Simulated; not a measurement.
Rock-salt BaSe, treated with Hartree–Fock (plane waves, PAW).

Run with plane-wave cutoff 460 eV, 8×8×8 k mesh, Fermi–Dirac smearing 0.01 eV, scalar-relativistic PAW data made under PBE.

Results at a series of volumes:

| V (Å³/atom) | E − E_lowest (meV/atom) |
|---|---|
| 38.644 | 11.25 |
| 39.779 | 2.02 |
| 40.678 | 0.00 |
| 41.695 | 2.63 |
| 42.712 | 9.84 |

**Question.** What bulk modulus B0 and pressure derivative B′ does a third-order Birch–Murnaghan fit give?

**Answer.** V0 = 40.654 Å³/atom, B0 = 33.1 GPa, B′ = 4.4 (fit to the energies at full precision).

Measured, for comparison: equilibrium volume per atom 35.85 Å³/atom (room temperature, no zero-point or thermal correction; as tabulated in Lucero et al. (2012), arXiv:1111.4515). Computed (rounded) less measured: equilibrium volume per atom +13.4 %.

Note: the cell is over a tenth larger than the published one: the level's own overestimate first of all, though another phase or state, or a fault of the published cell, is possible.

Spin–orbit coupling is not included.

Static lattice: no zero-point or thermal effects.
